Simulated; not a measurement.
With PBEsol (plane waves, PAW), TiFe in the CsCl type structure (Pm-3m) relaxes to a = 2.916 Å. Against the elements it lies at -0.47 eV/atom, with no fitted shifts.

Electronic character: metallic (no gap).

An equation-of-state fit gives a bulk modulus of 210 GPa. The relaxed-ion elastic constants in GPa are C11 = 408, C12 = 111, C44 = 76.9. The elastic constants imply a Debye temperature near 546 K. The highest mode at Γ lies at 249 cm^-1.

Measured, for comparison: ΔH_f (eV/atom) -0.23 [room temperature; 298 K; as given in Amanda Wang, Ryan Kingsbury, Matthew McDermott et al., Scientific Reports (2021), doi:10.1038/s41598-021-94550-5] against -0.47. The calculation is for a static lattice.

The first step of the workflow began from a Materials Project structure, measured or hypothetical; the Crystallography Open Database files this formula in space group No. 221, but the cells were not matched. Whether it is the stable phase at ambient conditions was not checked. Symmetry was held in the PBEsol relaxation; of distortions, only those at the zone centre were tested. The run is not spin-polarised. As this level gives no gap, shear constants depend on the k-mesh and smearing (Fermi–Dirac, 0.1 eV here). As this level gives no gap, phonon frequencies hold no LO–TO term and depend on the k-mesh and smearing (Fermi–Dirac, 0.1 eV here). The references are the lowest solids computed at this level, not always the standard phases.

Potentials: the later of the program's two PAW sets.
